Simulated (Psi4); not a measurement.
# BLYP/aug-cc-pVDZ run of C2H2O (SMILES C=C=O)

Aim: the vertical ionisation energy of C2H2O at BLYP/aug-cc-pVDZ, from 2 runs. Input form: a Python script.

The results are computed with Psi4 1.11.

3 further runs of the same task are left out: 2 that didn't finish, 1 set aside as unsound or not needed.

**The experiment to reproduce.**

From NIST CCCBDB, for the gas: dipole moment 1.42 D.

How close the calculation comes is told below.

## 1. Starting point

C2H2O: 5 atoms, total charge 0, spin state singlet. As SMILES, `C=C=O`. The shape is that of a PBE0-D4/def2-TZVP optimisation.

Bond lengths: C1–C2 1.307 Å, C2–O3 1.156 Å, C1–H4 1.080 Å, C1–H5 1.080 Å. Angles: C1–C2–O3 180.0°, C2–C1–H4 119.5°, C2–C1–H5 119.5°, H4–C1–H5 121.1°.

## 2. A single-point energy at BLYP/aug-cc-pVDZ

Input file calc.py:

```python
import psi4

psi4.set_memory('1600 MB')
psi4.set_num_threads(1)
psi4.core.set_output_file('run.log', False)

molecule = psi4.geometry("""
0 1
C     -0.361800     0.279000    -0.270700
C      0.535300    -0.429800     0.362500
O      1.329000    -1.057000     0.922700
H     -1.204100    -0.217300    -0.729100
H     -0.248500     1.351400    -0.326800
symmetry c1
""")

psi4.set_options({
    'basis': 'aug-cc-pVDZ',
    'puream': True,
    'e_convergence': 1e-09,
    'd_convergence': 1e-08,
    'scf_type': 'pk',
    'dft_radial_points': 99,
    'dft_spherical_points': 590,
})

e_tot = psi4.energy('BLYP', molecule=molecule)
print(f'BLYP energy: {e_tot:.10f} Eh')
for k, v in sorted(psi4.core.scalar_variables().items()):
    print(f'{k:45s} {v:18.10f}')
```

Started as:

```bash
$ python calc.py
```

run.log, shortened:

```text
[...]
  Running in c1 symmetry.
[...]
  Nuclear repulsion =   58.789494011643441
[...]
  Multiplicity = 1
[...]
  Nalpha       = 11
  Nbeta        = 11
[...]
    Number of basis functions: 87
[...]
   @RKS iter   1:  -152.21918398994893   -1.31621e-01   9.64994e-03 DIIS/ADIIS
[...]
   @RKS iter  11:  -152.58509602395620   -5.71276e-12   3.44032e-09 DIIS
[...]
    Orbital Energies [Eh]
    ---------------------
    Doubly Occupied:
       1A    -18.866453     2A    -10.045067     3A     -9.934468
       4A     -1.033542     5A     -0.706619     6A     -0.483271
       7A     -0.440987     8A     -0.437045     9A     -0.402137
      10A     -0.366049    11A     -0.211396
[...]
  @RKS Final Energy:  -152.58509602395620
   => Energetics <=
    Nuclear Repulsion Energy =             58.7894940116434412
    One-Electron Energy =                -322.4514382823065830
    Two-Electron Energy =                 131.1535716380777785
    DFT Exchange-Correlation Energy =     -20.0767233913708516
    Empirical Dispersion Energy =           0.0000000000000000
    VV10 Nonlocal Energy =                  0.0000000000000000
    Total Energy =                       -152.5850960239561971
[...]
 Multipole Moments:
 ------------------------------------------------------------------------------------
     Multipole            Electronic (a.u.)      Nuclear  (a.u.)        Total (a.u.)
 ------------------------------------------------------------------------------------
 L = 1.  Multiply by 2.5417464519 to convert [e a0] to [Debye]
 Dipole X            :          1.9603088           -2.3341817           -0.3738729
 Dipole Y            :         -1.5489713            1.8444125            0.2954412
 Dipole Z            :          1.3836154           -1.6474784           -0.2638630
 Magnitude           :                                                    0.5446927
[...]
```

Standard output:

```text
BLYP energy: -152.5850960240 Eh
CURRENT ENERGY                                   -152.5850960240
CURRENT REFERENCE ENERGY                         -152.5850960240
DD SOLVATION ENERGY                                 0.0000000000
DFT FUNCTIONAL TOTAL ENERGY                      -152.5850960240
DFT TOTAL ENERGY                                 -152.5850960240
DFT VV10 ENERGY                                     0.0000000000
DFT XC ENERGY                                     -20.0767233914
GRID ELECTRONS ALPHA                               11.0000002075
GRID ELECTRONS BETA                                11.0000002075
GRID ELECTRONS TOTAL                               22.0000004149
NUCLEAR REPULSION ENERGY                           58.7894940116
ONE-ELECTRON ENERGY                              -322.4514382823
PCM POLARIZATION ENERGY                             0.0000000000
PE ENERGY                                           0.0000000000
SCF ITERATION ENERGY                             -152.5850960240
SCF ITERATIONS                                     11.0000000000
SCF TOTAL ENERGY                                 -152.5850960240
TWO-ELECTRON ENERGY                               131.1535716381
XC GRID RADIAL POINTS                              99.0000000000
XC GRID SPHERICAL POINTS                          590.0000000000
XC GRID TOTAL POINTS                           283117.0000000000
```

Wall time 17 s (1 thread of AMD EPYC 7R43 (Zen 3), shared host); peak memory 1 GiB.

## 3. The doublet cation: energy and gradient at UBLYP/aug-cc-pVDZ

Input file job.py:

```python
import psi4

psi4.set_memory(1600000000)
psi4.set_num_threads(1)
psi4.set_output_file('run.log', False)

geom = psi4.geometry("""
1 2
C     -0.68370291     0.52723359    -0.51154886
C      1.01157039    -0.81220429     0.68502572
O      2.51144602    -1.99744051     1.74365030
H     -2.27541923    -0.41063749    -1.37779932
H     -0.46959694     2.55377588    -0.61756250
units bohr
symmetry c1
no_reorient
no_com
""")

psi4.set_options({
    'basis': 'aug-cc-pVDZ',
    'reference': 'uks',
    'puream': True,
    'e_convergence': 1e-09,
    'd_convergence': 1e-08,
    'scf_type': 'pk',
    'dft_radial_points': 99,
    'dft_spherical_points': 590,
    'maxiter': 200,
})

e_tot, wfn = psi4.gradient("blyp", return_wfn=True)
psi4.oeprop(wfn, "MULLIKEN_CHARGES", "MAYER_INDICES", "QUADRUPOLE")
print('gradient / Eh bohr^-1')
print(e_tot.np.round(6))
print(f'energy = {wfn.energy():.10f} Eh')
```

Started as:

```bash
$ python job.py
```

run.log, shortened:

```text
[...]
  Running in c1 symmetry.
[...]
  Nuclear repulsion =   58.789494032139807
[...]
  Multiplicity = 2
[...]
  Nalpha       = 11
  Nbeta        = 10
[...]
    Number of basis functions: 87
[...]
   @UKS iter   1:  -152.08865943389563   -1.09618e-03   6.06875e-03 DIIS/ADIIS
[...]
   @UKS iter  13:  -152.23212615237580    2.84217e-14   1.27605e-09 DIIS
[...]
   @S^2 Observed:                7.541513566E-01
[...]
  @UKS Final Energy:  -152.23212615237580
   => Energetics <=
    Nuclear Repulsion Energy =             58.7894940321398067
    One-Electron Energy =                -315.5303046325122978
    Two-Electron Energy =                 124.2623495825201019
    DFT Exchange-Correlation Energy =     -19.7536651345234375
    Empirical Dispersion Energy =           0.0000000000000000
    VV10 Nonlocal Energy =                  0.0000000000000000
    Total Energy =                       -152.2321261523757983
[...]
  -Total Gradient:
     Atom            X                  Y                   Z
    ------   -----------------  -----------------  -----------------
       1        0.041087487953    -0.032513494782     0.029003619591
       2       -0.062589998004     0.049469768559    -0.044176946584
       3        0.007610177372    -0.006019551327     0.005371102528
       4        0.014083518145     0.006237113932     0.007907180726
       5       -0.000190978365    -0.017174000250     0.001895189823
[...]
 Multipole Moments:
 ------------------------------------------------------------------------------------
     Multipole            Electronic (a.u.)      Nuclear  (a.u.)        Total (a.u.)
 ------------------------------------------------------------------------------------
 L = 1.  Multiply by 2.5417464519 to convert [e a0] to [Debye]
 Dipole X            :        -19.3536216           19.3137569           -0.0398647
 Dipole Y            :         15.5647900          -15.5462099            0.0185801
 Dipole Z            :        -13.0517948           12.9947017           -0.0570931
 Magnitude           :                                                    0.0720697
 L = 2.  Multiply by 1.3450342976 to convert [e a0^2] to [Debye ang]
 Quadrupole XX       :        -73.7366108           64.8012888           -8.9353220
 Quadrupole XY       :         46.9462205          -47.4890228           -0.5428023
[...]
```

The script printed:

```text
gradient / Eh bohr^-1
[[ 0.041087 -0.032513  0.029004]
 [-0.06259   0.04947  -0.044177]
 [ 0.00761  -0.00602   0.005371]
 [ 0.014084  0.006237  0.007907]
 [-0.000191 -0.017174  0.001895]]
energy = -152.2321261524 Eh
```

Wall time 37 s (1 thread of AMD EPYC 7R43 (Zen 3), shared host); peak memory 1 GiB.

## 4. Summary of results

Level: BLYP/aug-cc-pVDZ.

| quantity | value |
| --- | --- |
| singlet C2H2O: total energy | -152.58510 Eh |
| singlet C2H2O: dipole moment | 1.38 D |
| singlet C2H2O: HOMO energy | -5.75 eV |
| singlet C2H2O: LUMO energy | -2.01 eV |
| singlet C2H2O: HOMO–LUMO gap | 3.74 eV |
| doublet cation: total energy | -152.23213 Eh |
| doublet cation: HOMO energy (highest over α and β) | -15.06 eV |
| doublet cation: LUMO energy (lowest over α and β) | -13.50 eV |
| doublet cation: ⟨S²⟩ | 0.754 |
| doublet cation: largest force on an atom | 4.689 eV/Å |
| vertical ionisation energy (to the doublet cation) | 9.605 eV |

What this shows: Removing an electron at fixed nuclei costs 9.60 eV (221 kcal/mol). The negative HOMO energy of the first species, 5.75 eV, lies 3.85 eV below that difference. At BLYP/aug-cc-pVDZ: Experiment gives 1.42 D for the dipole moment (NIST CCCBDB), so the computed value is 0.04 D (2.5 %) too low.
